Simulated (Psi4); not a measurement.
# C2H4O (SMILES CC=O): HF/def2-SVPD

Aim: the vertical ionisation energy of C2H4O at HF/def2-SVPD, from 2 runs. 

The calculation is run with Psi4 1.11.

2 further runs of the same task are left out: 2 set aside as unsound or not needed.

**The experiment to reproduce.**

From NIST CCCBDB, for the gas: dipole moment 2.69 D.

How close the calculation comes is told below.

### Step 1. Starting point

C2H4O: 7 atoms, total charge 0, spin state singlet. As SMILES, `CC=O`. The shape is that of a PBE0-D4/def2-TZVP optimisation.

Bond lengths: C1–C2 1.494 Å, C2–O3 1.200 Å, C1–H4 1.095 Å, C1–H5 1.089 Å, C1–H6 1.095 Å, C2–H7 1.113 Å. Angles: C1–C2–O3 124.8°, C1–C2–H7 115.0°, O3–C2–H7 120.2°, C2–C1–H4 109.4°, C2–C1–H5 110.9°, C2–C1–H6 109.4°, H4–C1–H5 110.2°, H4–C1–H6 106.5°, H5–C1–H6 110.2°.

### Step 2. Energy and forces at HF/def2-SVPD

Contents of calc.dat:

```
memory 2200 mb

molecule {
  0 1
  C     -0.499870     0.318980    -0.256180
  C      0.667960    -0.423170     0.307880
  O      1.559240    -0.892950    -0.343730
  H     -1.426940    -0.181110     0.041630
  H     -0.436060     0.378160    -1.341720
  H     -0.535360     1.324010     0.176110
  H      0.671030    -0.523920     1.416030
  symmetry c1
}

set {
  puream        true
  e_convergence 1e-09
  d_convergence 1e-08
  scf_type      pk
}

E, wfn = gradient("hf/def2-SVPD", return_wfn=True)
```

On the command line:

```console
$ psi4 -n 1 calc.dat calc.out
```

calc.out:

```text
[...]
  Running in c1 symmetry.
[...]
  Nuclear repulsion =   69.998184062907569
[...]
  Multiplicity = 1
[...]
  Nalpha       = 12
  Nbeta        = 12
[...]
    Number of basis functions: 95
[...]
   @RHF iter   1:  -152.69891929907192   -6.16265e-01   4.89079e-03 ADIIS/DIIS
[...]
   @RHF iter  11:  -152.81056108619285   -3.77725e-11   9.79427e-09 DIIS
[...]
    Orbital Energies [Eh]
    ---------------------
    Doubly Occupied:
       1A    -20.563732     2A    -11.344366     3A    -11.249900
       4A     -1.388276     5A     -1.015957     6A     -0.794615
       7A     -0.680542     8A     -0.632807     9A     -0.609151
      10A     -0.564843    11A     -0.511146    12A     -0.429665
[...]
  @RHF Final Energy:  -152.81056108619285
   => Energetics <=
    Nuclear Repulsion Energy =             69.9981840629075691
    One-Electron Energy =                -346.0474920938900709
    Two-Electron Energy =                 123.2387469447896535
    Total Energy =                       -152.8105610861928483
[...]
 Multipole Moments:
 ------------------------------------------------------------------------------------
     Multipole            Electronic (a.u.)      Nuclear  (a.u.)        Total (a.u.)
 ------------------------------------------------------------------------------------
 L = 1.  Multiply by 2.5417464519 to convert [e a0] to [Debye]
 Dipole X            :          2.7373536           -3.7623327           -1.0249791
 Dipole Y            :         -1.6100186            2.1694872            0.5594686
 Dipole Z            :         -0.1288712            0.6630046            0.5341335
 Magnitude           :                                                    1.2840895
[...]
  -Total Gradient:
     Atom            X                  Y                   Z
    ------   -----------------  -----------------  -----------------
       1        0.003675338761    -0.002330377728     0.001776627767
       2       -0.022325260540     0.012510498194     0.007993820126
       3        0.021905696999    -0.011497300464    -0.016557059820
       4       -0.001382748403    -0.000109100910     0.000901641482
       5        0.000342743979    -0.000064994801    -0.001554348389
       6       -0.000642006009     0.001131861421     0.001012883342
       7       -0.001573764787     0.000359414288     0.006426435493
[...]
```

It took 9.6 s on 1 thread of Intel Xeon Platinum 8175M at 2.50GHz (Skylake/Cascade Lake), shared host; peak memory 0.34 GiB.

### Step 3. The doublet cation: a single-point energy at UHF/def2-SVPD

Contents of input.json:

```json
{
  "schema_name": "qcschema_input",
  "schema_version": 1,
  "molecule": {
    "schema_name": "qcschema_molecule",
    "schema_version": 2,
    "symbols": ["C", "C", "O", "H", "H", "H", "H"],
    "geometry": [-0.9446174, 0.60278484, -0.48411004, 1.26226146, -0.7996754, 0.58180888, 2.94653656, -1.68743094, -0.64955556, -2.6965258, -0.3422483, 0.0786693, -0.82403397, 0.71461883, -2.53548334, -1.01168378, 2.50201629, 0.33279967, 1.26806292, -0.99006531, 2.67590888],
    "molecular_charge": 1,
    "molecular_multiplicity": 2,
    "fix_symmetry": "c1",
    "fix_com": true,
    "fix_orientation": true
  },
  "driver": "energy",
  "model": {
    "method": "scf",
    "basis": "def2-SVPD"
  },
  "keywords": {
    "reference": "uhf",
    "puream": true,
    "e_convergence": 1e-09,
    "d_convergence": 1e-08,
    "scf_type": "pk",
    "maxiter": 100
  }
}
```

On the command line:

```console
$ psi4 --qcschema input.json -n 1 --memory 2200MB
```

stdout:

```text
[...]
  Running in c1 symmetry.
[...]
  Nuclear repulsion =   69.998184096392080
[...]
  Multiplicity = 2
[...]
  Nalpha       = 12
  Nbeta        = 11
[...]
    Number of basis functions: 95
[...]
   @UHF iter   1:  -152.34235589441354   -2.59702e-01   4.13578e-03 DIIS/ADIIS
[...]
   @UHF iter  18:  -152.48101721893511   -1.29035e-11   9.99582e-09 DIIS
[...]
   @S^2 Observed:                7.772934336E-01
[...]
    Orbital Energies [Eh]
    ---------------------
    Alpha Occupied:
       1A    -21.016567     2A    -11.666587     3A    -11.502564
       4A     -1.831690     5A     -1.295316     6A     -1.137222
       7A     -1.078740     8A     -0.985010     9A     -0.967350
      10A     -0.827099    11A     -0.813461    12A     -0.800347
    Alpha Virtual:
      13A     -0.166217    14A     -0.084274    15A     -0.049222
      16A     -0.023158    17A     -0.014603    18A      0.003854
      19A      0.018984    20A      0.023140    21A      0.041170
      22A      0.073421    23A      0.076785    24A      0.091259
      25A      0.113954    26A      0.146271    27A      0.166690
[...]
  @UHF Final Energy:  -152.48101721893511
   => Energetics <=
    Nuclear Repulsion Energy =             69.9981840963920803
    One-Electron Energy =                -338.4465902550417695
    Two-Electron Energy =                 115.9673889397145530
    Total Energy =                       -152.4810172189351078
  UHF NO Occupations:
  HONO-2 :   10  A 1.9963006
  HONO-1 :   11  A 1.9928392
[...]
 Multipole Moments:
 ------------------------------------------------------------------------------------
     Multipole            Electronic (a.u.)      Nuclear  (a.u.)        Total (a.u.)
 ------------------------------------------------------------------------------------
 L = 1.  Multiply by 2.5417464519 to convert [e a0] to [Debye]
 Dipole X            :        -21.7093519           22.2139762            0.5046243
 Dipole Y            :         12.4498632          -12.7964694           -0.3466061
 Dipole Z            :          4.5923138           -4.0583569            0.5339568
 Magnitude           :                                                    0.8123370
[...]
```

The result, in JSON:

```text
{
 "driver": "energy",
 "model": {
  "method": "scf",
  "basis": "def2-SVPD"
 },
 "success": true,
 "return_result": -152.4810172189351,
 "properties": {
  "calcinfo_nbasis": 95,
  "calcinfo_nmo": 95,
  "calcinfo_nalpha": 12,
  "calcinfo_nbeta": 11,
  "calcinfo_natom": 7,
  "nuclear_repulsion_energy": 69.99818409639208,
  "return_energy": -152.4810172189351,
  "scf_one_electron_energy": -338.44659025504177,
  "scf_two_electron_energy": 115.96738893971455,
  "scf_dipole_moment": [0.5046242608435882, -0.3466061472671118, 0.5339568281705507],
  "scf_total_energy": -152.4810172189351,
  "scf_iterations": 18
 }
}
```

Run time: 6 s. Hardware: 1 thread of Intel Xeon Platinum 8175M at 2.50GHz (Skylake/Cascade Lake), shared host; peak memory 0.34 GiB.

### Step 4. Outcome

Level: HF/def2-SVPD.

| quantity | value |
| --- | --- |
| singlet C2H4O: total energy | -152.81056 Eh |
| singlet C2H4O: dipole moment | 3.26 D |
| singlet C2H4O: HOMO energy | -11.69 eV |
| singlet C2H4O: LUMO energy | 2.61 eV |
| singlet C2H4O: HOMO–LUMO gap | 14.30 eV |
| singlet C2H4O: largest force on an atom | 1.531 eV/Å |
| doublet cation: total energy | -152.48102 Eh |
| doublet cation: HOMO energy (highest over α and β) | -21.78 eV |
| doublet cation: LUMO energy (lowest over α and β) | -6.49 eV |
| doublet cation: ⟨S²⟩ | 0.777 |
| vertical ionisation energy (to the doublet cation) | 8.967 eV |

**Reading.** Removing an electron at fixed nuclei costs 8.97 eV (207 kcal/mol). The largest force (singlet C2H4O) is 1.53 eV/Å: the shape isn't a stationary point for this species at this level. The negative HOMO energy of the first species, 11.69 eV, lies 2.72 eV above that difference. At HF/def2-SVPD: The measured dipole moment is 2.69 D (NIST CCCBDB); the computed value is 0.57 D (21 %) too high.
